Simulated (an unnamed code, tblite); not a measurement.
**Band gap of 1T (CdI2-type) SnS2: levels of theory against measurement**

Reference value: 2.18 eV (measured, temperature not stated, not corrected to a static lattice, indirect; as tabulated in Gonzalez and Oleynik (2016), arXiv:1609.04381).

```json
[
 {"level (code)": "GFN1-xTB (tblite)", "value (eV)": "0.92", "cell (Å³/atom)": "18.19", "difference (eV)": "-1.26"},
 {"level (code)": "LDA+SOC (unnamed code)", "value (eV)": "1.19 (indirect)", "cell (Å³/atom)": "22.61", "difference (eV)": "-0.99"},
 {"level (code)": "PBE+SOC (unnamed code)", "value (eV)": "1.38 (indirect)", "cell (Å³/atom)": "22.61", "difference (eV)": "-0.80"},
 {"level (code)": "PBEsol+SOC (unnamed code)", "value (eV)": "1.28 (indirect)", "cell (Å³/atom)": "22.61", "difference (eV)": "-0.90"},
 {"level (code)": "HSE06+SOC (unnamed code)", "value (eV)": "2.25 (indirect)", "cell (Å³/atom)": "22.61", "difference (eV)": "+0.07"},
 {"level (code)": "G0W0@PBEsol+SOC (unnamed code)", "value (eV)": "2.20 ± 0.007", "cell (Å³/atom)": "22.61", "difference (eV)": "+0.02"}
]
```

Leaving aside GFN1-xTB, which can be fitted to such values or carry a doubt: Nearest, and too close to rank with a margin of 0.15 eV (twice that across the reference) picked here for doubts on the reference and the settings, and for temperature and zero-point motion: G0W0@PBEsol+SOC (+0.02 eV), HSE06+SOC (+0.07 eV). Farthest off: LDA+SOC (-0.99 eV). Within 0.5 eV: HSE06+SOC, G0W0@PBEsol+SOC. The lowest first-principles rung that does so: hybrids or Hartree–Fock (HSE06+SOC).

Density-functional values are differences of (generalised) Kohn–Sham levels of a static lattice; semilocal ones lie below quasiparticle gaps as a rule. Measured values hold zero-point and thermal shifts unless a correction is named. Levels without +SOC have no spin–orbit coupling; where heavier elements are present it shifts gaps, mostly down, and can invert bands.  A ± on a computed value is a rough bar: the spread of its extrapolation, a floor set from checks against published values, or a statistical error. GFN1-xTB: the gap is read on the k mesh or supercell of the run alone and can be too large. GFN1-xTB: the method was fitted mainly to molecules. G0W0@PBEsol+SOC: filled d or f shells below the valence bands can shift G0W0 gaps through exchange with them, which wasn't tested here. Values are at the measured cell (atoms relaxed with PBEsol); GFN1-xTB at the level's own relaxed cell. Cutoffs and k meshes differ between the levels. The unnamed code's density-functional and Hartree–Fock values are scalar-relativistic unless marked +SOC, with PAW data made under PBE.

Differences are worked out from the printed values.

The unnamed code is a first-principles code.
